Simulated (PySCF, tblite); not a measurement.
**C₃H₇NO₂: geometry, infrared bands, NMR shifts, spin-spin couplings and electronic excitations**

Wanted: the infrared bands, NMR shifts, spin-spin couplings and electronic excitations of C₃H₇NO₂ (`CCC[N+](=O)[O-]`), by calculation.

The runs use tblite 0.8.0 and PySCF 2.14.0, with density-fitted response routines of our own; the level of theory stands in each step. All values are computed, except where a source is named. Atoms are numbered from 0 throughout.

**The experiment to reproduce.**

From Pretsch, Buehlmann, Badertscher, Structure Determination of Organic Compounds, 4th ed. (2009), for a solution: ¹³C shift of C2 against TMS 77.4 ppm; ¹³C shift of C1 against TMS 21.2 ppm; ¹³C shift of C0 against TMS 10.8 ppm; ¹H shift of H11, H12 against TMS 4.28 ppm; ¹H shift of H9, H10 against TMS 2.01 ppm; ¹H shift of H6, H7, H8 against TMS 1.03 ppm.

How close the calculation comes is told below.

## (1) The molecule as given

13 atoms, charge 0, multiplicity 1; geometry from: force field or distance geometry start.

Bonds of the start (Å): C0–C1 1.49, C1–C2 1.50, C2–N3 1.44, N3–O4 1.27, N3–O5 1.38, C0–H6 1.13, C0–H7 1.10, C0–H8 1.13, C1–H9 1.12, C1–H10 1.12, C2–H11 1.11, C2–H12 1.10.

## (2) Geometry optimisation with GFN2-xTB

The job: settings as JSON, then the geometry in Å.

```
{"job": {"kind": "relax", "xc": "GFN2-xTB", "basis": "xTB"}, "charge": 0, "multiplicity": 1}
C     -1.402600     0.505700     0.212400
C     -0.534800    -0.692700     0.079700
C      0.815200    -0.462000    -0.531700
N      1.644100     0.496600     0.152400
O      2.776500     0.155300     0.625800
O      1.165500     1.781500     0.312200
H     -2.485000     0.187400     0.253600
H     -1.308000     1.158000    -0.665200
H     -1.224000     1.048800     1.181700
H     -1.067000    -1.428200    -0.576700
H     -0.379700    -1.249100     1.041200
H      0.643400    -0.077200    -1.557600
H      1.352000    -1.423800    -0.545500
```

Launch:

```console
$ OMP_NUM_THREADS=1 python probes_run.py task.json out
```

One launch serves the whole session: the jobs run in the order shown.

What it wrote:

```text
step      E/eV     max force
  0    -569.05742    6.813
  1    -570.01032    1.268
  2    -570.04175    1.647
  3    -570.07151    0.377
  4    -570.08238    0.279
  5    -570.09369    0.350
  6    -570.09967    0.190
  7    -570.10279    0.129
  8    -570.10480    0.124
  9    -570.10663    0.122
 10    -570.10848    0.111
 11    -570.11042    0.118
 12    -570.11244    0.131
 13    -570.11471    0.147
 14    -570.11749    0.158
 15    -570.12100    0.161
 16    -570.12527    0.196
 17    -570.13011    0.207
 18    -570.13525    0.182
 19    -570.14020    0.183
 20    -570.14470    0.198
 21    -570.14945    0.186
 22    -570.15486    0.229
 23    -570.16053    0.271
 24    -570.16407    0.287
 25    -570.16495    0.314
 26    -570.16841    0.180
 27    -570.17017    0.161
 28    -570.17369    0.167
 29    -570.17714    0.231
 30    -570.18174    0.265
 31    -570.18611    0.205
 32    -570.18949    0.151
 33    -570.19018    0.276
 34    -570.19312    0.156
 35    -570.19456    0.142
 36    -570.19862    0.097
 37    -570.19966    0.073
 38    -570.20048    0.084
 39    -570.20085    0.048
 40    -570.20114    0.037
 41    -570.20143    0.042
 42    -570.20154    0.036
 43    -570.20173    0.037
 44    -570.20188    0.027
 45    -570.20200    0.022
 46    -570.20207    0.019
 47    -570.20212    0.019
 48    -570.20217    0.017
 49    -570.20222    0.017
 50    -570.20225    0.015
 51    -570.20228    0.012
 52    -570.20230    0.011
 53    -570.20232    0.011
 54    -570.20233    0.011
 55    -570.20234    0.009
```

Relaxation path: (not every step is listed)

```csv
step,energy from step 0 (eV),largest force (eV/Å)
0,0.0000,6.8129
1,-0.9529,1.2678
2,-0.9843,1.6472
3,-1.0141,0.3771
4,-1.0250,0.2791
5,-1.0363,0.3496
6,-1.0422,0.1895
7,-1.0454,0.1288
8,-1.0474,0.1239
12,-1.0550,0.1315
16,-1.0679,0.1955
20,-1.0873,0.1982
24,-1.1067,0.2868
28,-1.1163,0.1675
32,-1.1321,0.1513
36,-1.1412,0.0975
40,-1.1437,0.0367
44,-1.1445,0.0271
48,-1.1448,0.0171
50,-1.1448,0.0150
51,-1.1449,0.0119
52,-1.1449,0.0107
53,-1.1449,0.0114
54,-1.1449,0.0109
55,-1.1449,0.0090
```

Distances of close pairs at the start and the end, largest changes first:

```csv
bond,before (Å),after (Å),change (Å)
N3–O5,1.380,1.207,-0.173
N3–O4,1.274,1.207,-0.067
C0–H6,1.129,1.087,-0.042
C0–H8,1.125,1.087,-0.038
C0–C1,1.486,1.523,+0.038
C1–C2,1.500,1.533,+0.033
C2–N3,1.440,1.472,+0.032
C1–H10,1.122,1.092,-0.029
```

The final coordinates are the input of the step that follows.

## (3) Vibrational analysis with GFN2-xTB

The job: settings as JSON, then the geometry in Å.

```
{"job": {"kind": "ir", "xc": "GFN2-xTB", "basis": "xTB"}, "charge": 0, "multiplicity": 1}
C     -1.438546     0.462066     0.185744
C     -0.502800    -0.732624     0.054761
C      0.816984    -0.357767    -0.629813
N      1.605264     0.474646     0.292922
O      2.251036    -0.101287     1.134670
O      1.528683     1.672771     0.168659
H     -2.334497     0.177067     0.730466
H     -1.734201     0.824979    -0.795952
H     -0.960348     1.279164     0.720435
H     -0.983812    -1.512795    -0.537061
H     -0.279911    -1.149192     1.039471
H      0.629420     0.219073    -1.536557
H      1.398339    -1.255616    -0.845473
```

What it wrote:

```text
mode    cm-1     km/mol
  1      -6.8      0.15
  2     106.1      1.91
  3     180.0      3.68
  4     259.8      2.16
  5     380.1      2.00
  6     473.1      0.14
  7     645.9     23.89
  8     714.8     15.63
  9     823.0     44.44
 10     907.6     24.60
 11     926.9      4.41
 12     945.9      6.15
 13    1082.9      4.50
 14    1108.3      2.29
 15    1129.3      8.20
 16    1191.9     11.67
 17    1243.3      7.29
 18    1284.8     13.58
 19    1328.5     29.63
 20    1375.3    194.61
 21    1416.9     10.84
 22    1426.7      6.75
 23    1480.6      4.22
 24    1497.2      3.72
 25    1499.6      4.76
 26    1703.4    462.51
 27    2986.0     12.28
 28    2997.6     12.35
 29    3003.1     10.10
 30    3013.2     11.09
 31    3042.6     35.13
 32    3048.8     22.22
 33    3055.3     19.87
```

The strongest bands and the atoms that carry them (share of the mass-weighted mode):

```csv
cm⁻¹,km/mol,atoms
646,23.9,"C2 25 %, O5 23 %, O4 23 %, N3 14 %"
823,44.4,"H9 21 %, H10 15 %, H8 14 %, C1 11 %"
908,24.6,"C2 24 %, N3 18 %, O5 12 %, O4 11 %"
1328,29.6,"H10 32 %, C1 26 %, H9 23 %"
1375,194.6,"N3 42 %, O4 23 %, O5 23 %"
1703,462.5,"N3 66 %, O5 16 %, O4 16 %"
3043,35.1,H7 84 %
3049,22.2,"H8 74 %, H6 11 %"
```

## (4) Geometry optimisation at PBE0-D3(BJ)/def2-SVP

Settings changed since step 3:

```diff
@@ -1,2 +1,2 @@
-{"job": {"kind": "ir", "xc": "GFN2-xTB", "basis": "xTB"}, "charge": 0, "multiplicity": 1}
+{"job": {"xc": "PBE0", "basis": "def2-SVP", "d3": "d3bj", "grid": 1, "kind": "geom"}, "charge": 0, "multiplicity": 1}
 C     -1.438546     0.462066     0.185744
```

What it wrote:

```text
step   0  E = -323.05046296  max force = 0.014765
step   1  E = -323.05209758  max force = 0.002452
step   2  E = -323.05216797  max force = 0.001589
step   3  E = -323.05221885  max force = 0.001918
step   4  E = -323.05231623  max force = 0.001720
step   5  E = -323.05242708  max force = 0.002164
step   6  E = -323.05250595  max force = 0.001621
step   7  E = -323.05255261  max force = 0.000898
step   8  E = -323.05256174  max force = 0.000742
step   9  E = -323.05260586  max force = 0.001271
step  10  E = -323.05268609  max force = 0.002434
step  11  E = -323.05277947  max force = 0.001588
step  12  E = -323.05286700  max force = 0.001123
step  13  E = -323.05286998  max force = 0.001763
step  14  E = -323.05294801  max force = 0.000733
step  15  E = -323.05297342  max force = 0.000522
step  16  E = -323.05298500  max force = 0.000381
optimisation converged
```

It took 59 s on 1 thread of Intel Xeon 6975P-C, shared host; peak memory 0.52 GiB.

Along the way:

```csv
step,energy from step 0 (eV),largest force component (eV/Å)
0,0.0000,0.7592
1,-0.0445,0.1261
2,-0.0464,0.0817
3,-0.0478,0.0986
4,-0.0504,0.0884
5,-0.0534,0.1113
6,-0.0556,0.0834
7,-0.0569,0.0462
8,-0.0571,0.0382
9,-0.0583,0.0654
10,-0.0605,0.1252
11,-0.0630,0.0817
12,-0.0654,0.0577
13,-0.0655,0.0907
14,-0.0676,0.0377
15,-0.0683,0.0268
16,-0.0686,0.0196
```

Close pairs (by a distance rule), those that changed most:

```csv
bond,before (Å),after (Å),change (Å)
C2–N3,1.472,1.502,+0.030
C1–C2,1.533,1.512,-0.021
C0–H7,1.088,1.102,+0.014
C0–H8,1.087,1.101,+0.013
C0–H6,1.087,1.100,+0.013
C1–H9,1.091,1.103,+0.012
C2–H12,1.091,1.101,+0.010
C1–H10,1.092,1.101,+0.008
```

The final coordinates are the input of the step that follows.

```csv
at the end point,value
point group (found at 0.08 Å tolerance),C1
"rotational constants (GHz, main isotopes)","6.615, 2.425, 2.286"
dipole moment (D),3.56
```

## (5) Nuclear shieldings: PBE0/pcSseg-1

The job: settings as JSON, then the geometry in Å.

```
{"job": {"kind": "nmr", "xc": "PBE0", "basis": "pcSseg-1"}, "charge": 0, "multiplicity": 1}
C     -1.335754     0.578906     0.495233
C     -0.382853    -0.547154     0.128252
C      0.775530    -0.102973    -0.735760
N      1.685744     0.859800    -0.028546
O      1.851152     0.701460     1.158555
O      2.214608     1.707593    -0.706895
H     -2.194375     0.196812     1.066047
H     -1.727842     1.084559    -0.401587
H     -0.833783     1.333471     1.119611
H     -0.914942    -1.336120    -0.428613
H      0.021318    -1.018613     1.036848
H      0.464746     0.414720    -1.652242
H      1.427204    -0.944837    -1.015317
```

With the program's defaults for keys left out, this is: GIAO PBE0/pcSseg-1 NMR shielding, non-relativistic, gas phase.

What it wrote:

```text
coarse grid: 10832 points
cycle   1  E = -322.9581671692  dE =  1.054e+00  |g| = 1.144e+00  |ddm| = 3.136e+00
cycle   2  E = -322.4843855394  dE =  4.738e-01  |g| = 2.083e+00  |ddm| = 1.670e+00
cycle   3  E = -323.1925619011  dE = -7.082e-01  |g| = 1.051e-01  |ddm| = 1.089e+00
cycle   4  E = -323.1939858497  dE = -1.424e-03  |g| = 7.008e-02  |ddm| = 1.202e-01
cycle   5  E = -323.1950413354  dE = -1.055e-03  |g| = 2.038e-02  |ddm| = 5.646e-02
cycle   6  E = -323.1950993502  dE = -5.801e-05  |g| = 1.038e-02  |ddm| = 1.821e-02
cycle   7  E = -323.1951194357  dE = -2.009e-05  |g| = 1.633e-03  |ddm| = 7.141e-03
cycle   8  E = -323.1951199419  dE = -5.062e-07  |g| = 3.224e-04  |ddm| = 1.592e-03
final grid: 104640 points
cycle   9  E = -323.2511192228  dE = -1.586e-05  |g| = 1.300e-02  |ddm| = 2.218e-02
cycle  10  E = -323.2510661699  dE =  5.305e-05  |g| = 2.177e-02  |ddm| = 2.050e-02
cycle  11  E = -323.2511500157  dE = -8.385e-05  |g| = 1.892e-03  |ddm| = 1.253e-02
cycle  12  E = -323.2511507396  dE = -7.239e-07  |g| = 3.699e-04  |ddm| = 1.305e-03
cycle  13  E = -323.2511507459  dE = -6.243e-09  |g| = 3.277e-04  |ddm| = 4.256e-04
cycle  14  E = -323.2511507660  dE = -2.011e-08  |g| = 3.472e-05  |ddm| = 2.207e-04
cycle  15  E = -323.2511507662  dE = -2.449e-10  |g| = 1.000e-05  |ddm| = 3.249e-05
converged SCF energy = -323.2511507662

GIAO shielding tensors (ppm)
atom      isotropic    diamagn.    paramagn.     s11        s22        s33       span
  0 C      172.112     247.120     -75.008    157.944    171.362    187.031     29.087
  1 C      162.518     247.568     -85.050    155.714    161.601    170.239     14.524
  2 C      107.204     249.066    -141.862     68.003     97.642    155.967     87.964
  3 N     -146.002     311.524    -457.526   -280.109   -212.467     54.572    334.681
  4 O     -314.575     398.884    -713.460   -703.573   -440.049    199.897    903.470
  5 O     -351.145     395.963    -747.108   -742.035   -446.907    135.507    877.542
  6 H       30.135      28.422       1.712     25.680     27.418     37.306     11.627
  7 H       30.584      29.478       1.106     26.491     28.374     36.887     10.396
  8 H       30.151      29.634       0.517     25.771     29.368     35.314      9.544
  9 H       29.960      30.150      -0.191     25.422     28.234     36.223     10.801
 10 H       28.927      30.178      -1.251     25.335     26.656     34.790      9.455
 11 H       27.405      30.415      -3.011     24.277     27.387     30.550      6.274
 12 H       27.133      28.953      -1.820     24.359     26.303     30.738      6.379
```

Wall time 8.6 s (1 thread of Intel Xeon 6975P-C, shared host); peak memory 0.72 GiB.

The references, computed at this level on geometries of the same kind, shield at (ppm): ¹H TMS 31.27, ¹³C TMS 184.4, ¹⁵N NH3 265.7, ¹⁷O H2O 334.6. Their shielding less the atom's gives the shift. The references are single molecules in the gas phase, so shifts against H2O, NH3, PH3, H3PO4 or CFCl3 are not on the usual liquid scales and can be off by tens of ppm. Atoms listed in one row are averaged.

```csv
atoms,environment,σ (ppm),δ (ppm),δ scaled to CDCl3,measured
C2,sp3 CH2 bonded to N,107.2,77.2,74.5,77.4
C1,sp3 CH2,162.5,21.9,20.8,21.2
C0,methyl carbon,172.1,12.3,11.4,10.8
"H11, H12",hydrogen on an sp3 CH2 bonded to N,27.27,4.00,4.01,4.28
"H9, H10",hydrogen on an sp3 CH2,29.44,1.82,1.94,2.01
"H6, H7, H8",hydrogen on a methyl carbon,30.29,0.98,1.14,1.03
N3,nitro nitrogen,-146.0,411.7,–,–
"O4, O5",oxygen bonded to N,-332.9,667.4,–,–
```

The scaled column applies a straight-line fit of computed shieldings to shifts measured in CDCl3 (root-mean-square error 0.21 ppm for H, 2.0 ppm for C).

Measured data from: solution, not stated per compound (mostly CDCl3 or CCl4); Pretsch, Buehlmann, Badertscher, Structure Determination of Organic Compounds, 4th ed. (2009), against TMS.

The run also stored atomic charges by several schemes (e):

```csv
atoms,Mulliken,IAO,Hirshfeld,ESP fit
C0,-0.29,-0.42,-0.12,-0.34
C1,-0.30,-0.26,-0.07,0.19
C2,-0.03,-0.20,-0.02,-0.23
N3,0.28,0.57,0.25,0.77
"O4, O5",-0.31,-0.38,-0.19,-0.44
```

Mayer bond orders: C0–C1 1.04, C1–C2 1.04, C2–N3 0.78, N3–O4 1.58, N3–O5 1.60.

## (6) J couplings: B3LYP/pcJ-1

Settings changed since step 5:

```diff
@@ -1,2 +1,2 @@
-{"job": {"kind": "nmr", "xc": "PBE0", "basis": "pcSseg-1"}, "charge": 0, "multiplicity": 1}
+{"job": {"kind": "j", "xc": "B3LYP", "basis": "pcJ-1"}, "charge": 0, "multiplicity": 1}
 C     -1.335754     0.578906     0.495233
```

Level: B3LYP/pcJ-1 indirect spin-spin coupling, non-relativistic, gas phase.

What it wrote:

```text
coarse grid: 10832 points
cycle   1  E = -323.3283369726  dE =  1.001e+00  |g| = 1.217e+00  |ddm| = 2.885e+00
cycle   2  E = -322.7230625008  dE =  6.053e-01  |g| = 2.327e+00  |ddm| = 1.818e+00
cycle   3  E = -323.5852916920  dE = -8.622e-01  |g| = 1.355e-01  |ddm| = 1.201e+00
cycle   4  E = -323.5873914619  dE = -2.100e-03  |g| = 9.622e-02  |ddm| = 1.525e-01
cycle   5  E = -323.5891991620  dE = -1.808e-03  |g| = 3.743e-02  |ddm| = 7.634e-02
cycle   6  E = -323.5894211506  dE = -2.220e-04  |g| = 1.359e-02  |ddm| = 2.940e-02
cycle   7  E = -323.5894552608  dE = -3.411e-05  |g| = 2.255e-03  |ddm| = 9.337e-03
cycle   8  E = -323.5894562056  dE = -9.448e-07  |g| = 4.142e-04  |ddm| = 2.087e-03
final grid: 104640 points
cycle   9  E = -323.6571612768  dE = -1.363e-04  |g| = 7.289e-03  |ddm| = 1.846e-02
cycle  10  E = -323.6571470209  dE =  1.426e-05  |g| = 1.114e-02  |ddm| = 1.093e-02
cycle  11  E = -323.6571702929  dE = -2.327e-05  |g| = 1.747e-03  |ddm| = 7.114e-03
cycle  12  E = -323.6571706515  dE = -3.586e-07  |g| = 9.348e-04  |ddm| = 1.325e-03
cycle  13  E = -323.6571707716  dE = -1.201e-07  |g| = 5.370e-04  |ddm| = 7.800e-04
cycle  14  E = -323.6571708246  dE = -5.308e-08  |g| = 3.397e-05  |ddm| = 3.340e-04
cycle  15  E = -323.6571708248  dE = -2.083e-10  |g| = 1.087e-05  |ddm| = 3.215e-05
converged SCF energy = -323.6571708248

Indirect spin-spin couplings (Hz)
  i      j    bonds     total        FC       PSO       DSO        SD
  0 C    1 C    1     36.910    37.055    -0.331     0.186         -
  0 C    2 C    2     -1.148    -0.973    -0.193     0.017         -
  0 C    3 N    3     -0.387    -0.404     0.030    -0.020     0.007
  0 C    4 O    4     -0.204    -0.155    -0.047    -0.002         -
  0 C    6 H    1    134.808   133.033     1.180     0.595         -
  0 C    7 H    1    131.297   129.456     1.203     0.638         -
  0 C    8 H    1    134.450   132.716     1.061     0.673         -
  0 C    9 H    2     -3.878    -3.868     0.200    -0.210         -
  0 C   10 H    2     -2.958    -2.987     0.199    -0.170         -
  0 C   11 H    3      3.512     3.486    -0.004     0.030         -
  0 C   12 H    3      9.722     9.765     0.397    -0.440         -
  1 C    2 C    1     38.208    38.900    -0.929     0.237         -
  1 C    3 N    2      0.493     0.391     0.114    -0.030     0.017
  1 C    4 O    3     -0.938    -1.164     0.238    -0.012         -
  1 C    5 O    3     -0.044    -0.233     0.134     0.055         -
  1 C    6 H    2     -2.717    -2.736     0.189    -0.170         -
  1 C    7 H    2     -3.694    -3.715     0.182    -0.161         -
  1 C    8 H    2     -4.150    -4.187     0.156    -0.119         -
  1 C    9 H    1    131.418   129.607     0.960     0.851         -
  1 C   10 H    1    137.749   136.152     0.686     0.912         -
  1 C   11 H    2     -1.442    -1.415     0.102    -0.129         -
  1 C   12 H    2     -2.800    -2.734     0.055    -0.121         -
  2 C    3 N    1     -8.875    -8.770     0.748    -0.147    -0.705
  2 C    4 O    2     -1.577    -3.315     1.707     0.032         -
  2 C    5 O    2     -2.188    -4.160     1.939     0.033         -
  2 C    6 H    3     13.197    13.242     0.344    -0.389         -
  2 C    7 H    3      3.473     3.531    -0.144     0.086         -
  2 C    8 H    3      2.393     2.447    -0.073     0.018         -
  2 C    9 H    2      0.615     0.617     0.011    -0.013         -
  2 C   10 H    2     -6.665    -6.637    -0.010    -0.018         -
  2 C   11 H    1    152.147   151.094     0.054     0.999         -
  2 C   12 H    1    145.936   144.686     0.280     0.970         -
  3 N    4 O    1    -44.330   -32.539   -11.446     0.062    -0.407
  3 N    5 O    1    -44.326   -32.325   -11.740     0.059    -0.320
  3 N    6 H    4      0.163     0.157    -0.089     0.086     0.010
  3 N    9 H    3     -7.803    -7.787    -0.106     0.117    -0.028
  3 N   10 H    3     -1.245    -1.412     0.201    -0.063     0.028
  3 N   11 H    2      0.855     0.697     0.244    -0.103     0.016
  3 N   12 H    2      1.872     1.978     0.040    -0.121    -0.025
  4 O    8 H    5     -0.421    -0.197    -0.042    -0.183         -
  4 O   11 H    3     -0.764    -1.324     0.189     0.371         -
  4 O   12 H    3     -0.194    -0.231    -0.120     0.156         -
  5 O    6 H    5     -0.150    -0.142    -0.191     0.182         -
  5 O    9 H    4     -0.199    -0.174    -0.254     0.229         -
  5 O   10 H    4      0.399     0.065     0.080     0.254         -
  5 O   11 H    3     -0.448    -0.845     0.442    -0.046         -
  5 O   12 H    3     -0.567    -0.705    -0.039     0.177         -
  6 H    7 H    2    -14.573   -14.649     2.595    -2.519         -
  6 H    8 H    2    -15.139   -15.225     2.475    -2.389         -
  6 H    9 H    3      4.926     5.038     0.335    -0.447         -
  6 H   10 H    3      3.112     3.211     0.378    -0.477         -
  6 H   11 H    4     -0.346    -0.277     1.350    -1.420         -
  6 H   12 H    4      1.770     1.813     1.625    -1.668         -
  7 H    8 H    2    -13.294   -13.400     2.414    -2.308         -
  7 H    9 H    3      3.352     3.469     0.509    -0.626         -
  7 H   10 H    3     16.205    16.285     2.648    -2.728         -
  7 H   11 H    4     -0.239    -0.290    -1.336     1.387         -
  7 H   12 H    4     -0.369    -0.284     1.390    -1.475         -
  8 H    9 H    3     16.922    17.013     2.646    -2.736         -
  8 H   10 H    3      4.804     4.894     0.131    -0.220         -
  8 H   11 H    4     -0.336    -0.241     0.405    -0.500         -
  8 H   12 H    4     -0.661    -0.557     1.586    -1.690         -
  9 H   10 H    2    -16.431   -16.564     2.087    -1.953         -
  9 H   11 H    3      2.226     2.299     0.384    -0.457         -
  9 H   12 H    3      4.217     4.281     0.037    -0.101         -
 10 H   11 H    3     15.317    15.399     2.609    -2.691         -
 10 H   12 H    3      3.866     3.917     0.111    -0.161         -
 11 H   12 H    2    -16.328   -16.455     2.019    -1.892         -
```

Run time: 21 s. Hardware: 1 thread of Intel Xeon 6975P-C, shared host; peak memory 0.92 GiB.

Couplings of 1 Hz or more, nine at most for each number of bonds, with means over like pairs (isotopes 13C, 1H, 15N, 17O):

```csv
pair,bonds,J (Hz),Fermi contact (Hz),dihedral (°)
C2–H11,1,149.0,147.9,–
C1–H9,1,134.6,132.9,–
C0–H6,1,133.5,131.7,–
N3–O4,1,-44.3,-32.4,–
C1–C2,1,38.2,38.9,–
C0–C1,1,36.9,37.1,–
C2–N3,1,-8.9,-8.8,–
H9–H10,2,-16.4,-16.6,–
H11–H12,2,-16.3,-16.5,–
H6–H7,2,-14.3,-14.4,–
C1–H6,2,-3.5,-3.5,–
C0–H9,2,-3.4,-3.4,–
C2–H9,2,-3.0,-3.0,–
C1–H11,2,-2.1,-2.1,–
C2–O4,2,-1.9,-3.7,–
N3–H11,2,1.4,1.3,–
H9–H12,3,9.8,9.8,–
H6–H9,3,8.2,8.3,–
C0–H11,3,6.6,6.6,–
C2–H6,3,6.4,6.4,–
N3–H9,3,-4.5,-4.6,–
H9–H11,3,3.0,3.1,67
```

Where two rows join the same classes of atoms, they are the two kinds of pair (J and J′ of an AA′XX′ pattern), each a mean over its own pairs alone.

The spin-dipole term was solved for some atoms only; pairs without it lack that part.

The response was solved for the nuclei of C, H, N alone, so couplings that need other nuclei can be missing.

Quadrupole couplings from the field gradients of the same density:

```csv
atom,isotope,eQq/h (MHz),η
O5,17O,14.4,0.46
O4,17O,14.1,0.50
N3,14N,-1.522,0.38
```

Shifts (PBE0/pcSseg-1, scaled to CDCl3) and these couplings together give the proton spectrum at 400 MHz below. H–H couplings in it are scaled by factors fitted to measured ones, so they differ from the table.

¹H NMR δ 4.01 (t, J = 6.8 Hz, 2H), 1.94 (qt, J = 7.5, 6.8 Hz, 2H), 1.14 (t, J = 7.5 Hz, 3H). The letters are first-order; like nuclei with unlike couplings give more lines.

[end of part 1 of 2]
